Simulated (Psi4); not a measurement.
# PBE/cc-pVTZ run of CO2 (carbon dioxide)

What is the vertical ionisation energy of CO2 (carbon dioxide) at PBE/cc-pVTZ? 

The results are computed with Psi4 1.11.

**Measured values to compare with.**

NIST CCCBDB quotes, for the gas: vertical ionisation energy 13.78 eV.

How close the calculation comes is told below.

### 1 Starting point

CO2: 3 atoms, total charge 0, spin state singlet. As SMILES, `O=C=O`. The shape is that of a PBE0-D4/def2-TZVP optimisation.

Bond lengths: O1–C2 1.157 Å, C2–O3 1.157 Å. Angles: O1–C2–O3 180.0°.

### 2 Energy and forces at PBE/cc-pVTZ

co2.json reads:

```json
{
 "schema_name": "qcschema_input",
 "schema_version": 1,
 "molecule": {
  "schema_name": "qcschema_molecule",
  "schema_version": 2,
  "symbols": ["O", "C", "O"],
  "geometry": [0.70226002, -2.06339196, 0.16673054, 0.00022677, 9.449e-05, 0.00013228, -0.70250569, 2.06329747, -0.16684392],
  "molecular_charge": 0,
  "molecular_multiplicity": 1,
  "fix_symmetry": "c1"
 },
 "driver": "gradient",
 "model": {
  "method": "pbe",
  "basis": "cc-pVTZ"
 },
 "keywords": {
  "puream": true,
  "e_convergence": 1e-09,
  "d_convergence": 1e-08,
  "scf_type": "pk",
  "dft_radial_points": 99,
  "dft_spherical_points": 590,
  "scf_properties": ["MULLIKEN_CHARGES", "MAYER_INDICES", "WIBERG_LOWDIN_INDICES"]
 }
}
```

On the command line:

```console
$ psi4 --qcschema co2.json -n 1 --memory 2200MB
```

stdout:

```text
[...]
  Running in c1 symmetry.
[...]
  Nuclear repulsion =   58.554711799711953
[...]
  Multiplicity = 1
[...]
  Nalpha       = 11
  Nbeta        = 11
[...]
    Number of basis functions: 90
[...]
   @RKS iter   1:  -188.31023819315615   -1.75899e-01   7.78715e-03 ADIIS/DIIS
[...]
   @RKS iter   9:  -188.46872229094555   -1.06638e-10   3.60340e-09 DIIS
[...]
    Orbital Energies [Eh]
    ---------------------
    Doubly Occupied:
       1A    -18.829209     2A    -18.829170     3A    -10.054562
       4A     -1.071085     5A     -1.034262     6A     -0.501524
       7A     -0.465966     8A     -0.465966     9A     -0.461801
      10A     -0.329036    11A     -0.329036
[...]
  @RKS Final Energy:  -188.46872229094555
   => Energetics <=
    Nuclear Repulsion Energy =             58.5547117997119528
    One-Electron Energy =                -373.3226671359184365
    Two-Electron Energy =                 148.6692222285874152
    DFT Exchange-Correlation Energy =     -22.3699891833265241
    Empirical Dispersion Energy =           0.0000000000000000
    VV10 Nonlocal Energy =                  0.0000000000000000
    Total Energy =                       -188.4687222909455500
[...]
 Multipole Moments:
 ------------------------------------------------------------------------------------
     Multipole            Electronic (a.u.)      Nuclear  (a.u.)        Total (a.u.)
 ------------------------------------------------------------------------------------
 L = 1.  Multiply by 2.5417464519 to convert [e a0] to [Debye]
 Dipole X            :          0.0001804           -0.0000006            0.0001798
 Dipole Y            :          0.0000774           -0.0000002            0.0000772
 Dipole Z            :         -0.0000000            0.0000000           -0.0000000
 Magnitude           :                                                    0.0001957
[...]
  Mulliken Charges: (a.u.)
   Center  Symbol    Alpha    Beta     Spin     Total
       1     O     4.07429  4.07429  0.00000 -0.14857
       2     C     2.85143  2.85143  0.00000  0.29713
       3     O     4.07428  4.07428  0.00000 -0.14856
   Total alpha = 11.00000, Total beta = 11.00000, Total charge =  0.00000
  Mayer Bond Indices:
[...]
  -Total Gradient:
     Atom            X                  Y                   Z
    ------   -----------------  -----------------  -----------------
       1       -0.010244299745     0.030118991712    -0.000000000000
       2        0.000041729045     0.000029490678    -0.000000000000
       3        0.010202595599    -0.030148473709     0.000000000000
[...]
```

The result, in JSON:

```text
{
 "driver": "gradient",
 "model": {
  "method": "pbe",
  "basis": "cc-pVTZ"
 },
 "success": true,
 "return_result": [-0.010244299744833957, 0.030118991711722387, -1.3409216657679713e-13, 4.1729045293831734e-05, 2.9490678067555518e-05, -6.963425349706878e-15, 0.010202595599461128, -0.030148473709112777, 1.4250328536549772e-13],
 "properties": {
  "calcinfo_nbasis": 90,
  "calcinfo_nmo": 90,
  "calcinfo_nalpha": 11,
  "calcinfo_nbeta": 11,
  "calcinfo_natom": 3,
  "nuclear_repulsion_energy": 58.55471179971195,
  "return_energy": -188.46872229094555,
  "return_gradient": [-0.010244299744833957, 0.030118991711722387, -1.3409216657679713e-13, 4.1729045293831734e-05, 2.9490678067555518e-05, -6.963425349706878e-15, 0.010202595599461128, -0.030148473709112777, 1.4250328536549772e-13],
  "scf_one_electron_energy": -373.32266713591844,
  "scf_two_electron_energy": 148.66922222858742,
  "scf_xc_energy": -22.369989183326524,
  "scf_dipole_moment": [0.0001798230375681109, 7.71574783135498e-05, -3.863800460072748e-15],
  "scf_total_energy": -188.46872229094555,
  "scf_total_gradient": [-0.010244299744833957, 0.030118991711722387, -1.3409216657679713e-13, 4.1729045293831734e-05, 2.9490678067555518e-05, -6.963425349706878e-15, 0.010202595599461128, -0.030148473709112777, 1.4250328536549772e-13],
  "scf_iterations": 9
 }
}
```

Wall time 23 s (1 thread of Intel Xeon at 2.50GHz (Skylake/Cascade Lake), shared host); peak memory 0.74 GiB.

### 3 The doublet cation: a single-point energy at UPBE/cc-pVTZ

run.py reads:

```python
import psi4

psi4.set_memory('2200 MB')
psi4.set_num_threads(1)
psi4.core.set_output_file('co2.out', False)

geom = psi4.geometry("""
1 2
O      0.70226002    -2.06339196     0.16673054
C      0.00022677     0.00009449     0.00013228
O     -0.70250569     2.06329747    -0.16684392
units au
symmetry c1
no_reorient
no_com
""")

psi4.set_options({
    'basis': 'cc-pVTZ',
    'reference': 'uks',
    'puream': True,
    'e_convergence': 1e-09,
    'd_convergence': 1e-08,
    'scf_type': 'pk',
    'dft_radial_points': 99,
    'dft_spherical_points': 590,
    'maxiter': 100,
})

e_tot, wfn = psi4.energy("pbe", return_wfn=True)
print(f'pbe energy: {e_tot:.10f} Eh')
```

On the command line:

```console
$ python run.py
```

co2.out:

```text
[...]
  Running in c1 symmetry.
[...]
  Nuclear repulsion =   58.554711799711960
[...]
  Multiplicity = 2
[...]
  Nalpha       = 11
  Nbeta        = 10
[...]
    Number of basis functions: 90
[...]
   @UKS iter   1:  -187.93391519758103    2.00424e-01   3.71478e-03 DIIS/ADIIS
[...]
   @UKS iter  11:  -187.96800355358690   -4.63274e-12   4.92451e-09 DIIS
[...]
   @S^2 Observed:                7.607611844E-01
[...]
    Orbital Energies [Eh]
    ---------------------
    Alpha Occupied:
       1A    -19.256174     2A    -19.256138     3A    -10.432336
       4A     -1.467099     5A     -1.437202     6A     -0.871039
       7A     -0.859274     8A     -0.834273     9A     -0.829195
      10A     -0.746688    11A     -0.703380
    Alpha Virtual:
      12A     -0.378332    13A     -0.357318    14A     -0.294664
      15A     -0.037773    16A     -0.029899    17A     -0.023123
      18A     -0.004802    19A      0.200604    20A      0.214698
      21A      0.230874    22A      0.234714    23A      0.235792
      24A      0.243761    25A      0.416511    26A      0.432590
[...]
  @UKS Final Energy:  -187.96800355358690
   => Energetics <=
    Nuclear Repulsion Energy =             58.5547117997119599
    One-Electron Energy =                -364.8737963914410329
    Two-Electron Energy =                 140.3176141668983234
    DFT Exchange-Correlation Energy =     -21.9665331287561614
    Empirical Dispersion Energy =           0.0000000000000000
    VV10 Nonlocal Energy =                  0.0000000000000000
    Total Energy =                       -187.9680035535868967
[...]
 Multipole Moments:
 ------------------------------------------------------------------------------------
     Multipole            Electronic (a.u.)      Nuclear  (a.u.)        Total (a.u.)
 ------------------------------------------------------------------------------------
 L = 1.  Multiply by 2.5417464519 to convert [e a0] to [Debye]
 Dipole X            :          0.0007995           -0.0006047            0.0001948
 Dipole Y            :          0.0002615           -0.0001890            0.0000726
 Dipole Z            :          0.0002275           -0.0001134            0.0001142
 Magnitude           :                                                    0.0002372
[...]
```

On the terminal:

```text
pbe energy: -187.9680035536 Eh
```

It took 19 s on 1 thread of Intel Xeon at 2.50GHz (Skylake/Cascade Lake), shared host; peak memory 0.74 GiB.

### 4 Summary of results

Level: PBE/cc-pVTZ.

| quantity | value |
| --- | --- |
| singlet CO2: total energy | -188.46872 Eh |
| singlet CO2: dipole moment | 0.00 D |
| singlet CO2: HOMO energy | -8.95 eV |
| singlet CO2: LUMO energy | -0.05 eV |
| singlet CO2: HOMO–LUMO gap | 8.91 eV |
| singlet CO2: largest force on an atom | 1.637 eV/Å |
| doublet cation: total energy | -187.96800 Eh |
| doublet cation: HOMO energy (highest over α and β) | -18.73 eV |
| doublet cation: LUMO energy (lowest over α and β) | -18.30 eV |
| doublet cation: ⟨S²⟩ | 0.761 |
| vertical ionisation energy (to the doublet cation) | 13.625 eV |

**Reading.** Removing an electron at fixed nuclei costs 13.63 eV (1315 kJ/mol). The largest force (singlet CO2) is 1.64 eV/Å: the shape isn't a stationary point for this species at this level. −ε(HOMO) before ionisation, 8.95 eV, is 4.67 eV below this ionisation energy. The measured vertical value is 13.78 eV (NIST CCCBDB): this level is 0.15 eV (1.1 %) too low.
